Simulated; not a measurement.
# Data sheet: Y2C (DFT)

Y$_{2}$C:
```xyz
3
Lattice="1.7612 1.0168 6.0440 -1.7612 1.0168 6.0440 0.0000 -2.0337 6.0440" Properties=species:S:1:pos:R:3 pbc="T T T"
Y      0.0000     0.0000    13.4172
Y      0.0000     0.0000     4.7148
C      0.0000     0.0000     0.0000
```

Space group R-3m (No. 166); conventional cell a = b = 3.5224 Å, c = 18.1320 Å, α = β = 90.00°, γ = 120.00°.

Method: LDA (plane waves, PAW). The cell and atoms are relaxed at this level. Other levels are named where they apply.

Cell and energy:

Volume per atom: 21.65 Å³
Density: 4.85 g/cm³
Formation energy from the elements (no fitted shifts): -0.32 eV/atom

Electronic structure:

Electronic character: metallic (no gap)
Density of states at the Fermi level: 1.1 states/eV per atom (mean over ±0.08 eV)

Mechanics:

- Bulk modulus (Birch–Murnaghan fit) = 61.8 GPa
- Pressure derivative B′ = 4.3

Phonons:

- Highest zone-centre frequency: 50.9 meV
- Zone-centre stability: no imaginary mode at Γ

Measured values beside these (the calculation is for a static lattice, so differences also hold thermal and zero-point effects unless the basis says static lattice):

| quantity | measured | LDA | basis and source |
|---|---|---|---|
| ΔH_f (eV/atom) | -0.33 | -0.32 | room temperature; 298 K; as given in Amanda Wang, Ryan Kingsbury, Matthew McDermott et al., Scientific Reports (2021), doi:10.1038/s41598-021-94550-5 |

The first step of the workflow began from a Materials Project structure, measured or hypothetical; the Crystallography Open Database files this formula in space group No. 166, but the cells were not matched. Whether it is the stable phase at ambient conditions was not checked. The cell was relaxed with LDA under the symmetry of its start. No spin polarisation was allowed. As this level gives no gap, phonon frequencies hold no LO–TO term and depend on the k-mesh and smearing (Fermi–Dirac, 0.1 eV here). The references are the lowest solids computed at this level, not always the standard phases. Scalar-relativistic: spin–orbit coupling is off unless named, which matters more the heavier the elements.

Potentials: the later of the program's two PAW sets.
